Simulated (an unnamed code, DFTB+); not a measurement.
**Rhombohedral A7 Bi: properties by level of theory**

Reference values: lattice constant a 4.533 Å (measured, low temperature, zero-point motion not removed, hexagonal setting; as tabulated in Arnaud et al. (2016), arXiv:1602.08959); lattice parameter c 11.796 Å (measured, low temperature, zero-point motion not removed, hexagonal setting; as tabulated in Arnaud et al. (2016), arXiv:1602.08959).

```tsv
level (code)	lattice constant a (Å)	c axis length (Å)
GFN1-xTB as cut by DFTB+	4.455	11.973
PBEsol-D3(BJ) (unnamed code)	4.472	11.283
B3LYP (VWN-RPA form) (unnamed code)	4.540	[?]
r²SCAN0 (unnamed code)	4.470	[?]
```

Question: Complete the blanks.

Answer: 
- B3LYP (VWN-RPA form) (unnamed code), c axis length (Å): 13.997
- r²SCAN0 (unnamed code), c axis length (Å): 12.738

Differences from the reference values (errors of the level alone only where the reference is corrected to a static lattice):

```json
[
 {"level": "GFN1-xTB as cut by DFTB+", "lattice constant a (%)": "-1.72", "lattice parameter c (%)": "+1.50"},
 {"level": "PBEsol-D3(BJ)", "lattice constant a (%)": "-1.35", "lattice parameter c (%)": "-4.35"},
 {"level": "B3LYP (VWN-RPA form)", "lattice constant a (%)": "+0.15", "lattice parameter c (%)": "+18.7"},
 {"level": "r²SCAN0", "lattice constant a (%)": "-1.39", "lattice parameter c (%)": "+7.99"}
]
```

Nearest: lattice constant a, not ranked (one source); lattice parameter c, not ranked (one source).

Caveats: codes differ in how they cut the long-range tail of xTB's charge interaction in a crystal, so the value belongs to this code (GFN1-xTB as cut by DFTB+); the cell comes from a level without a dispersion term, which matters for the spacing of layers, chains or molecules (B3LYP (VWN-RPA form), r²SCAN0); the method was fitted mainly to molecules (GFN1-xTB as cut by DFTB+). The unnamed code's density-functional and Hartree–Fock values are scalar-relativistic unless marked +SOC, with PAW data made under PBE.

Differences are worked out from the printed values.

Computed values are for the static lattice.
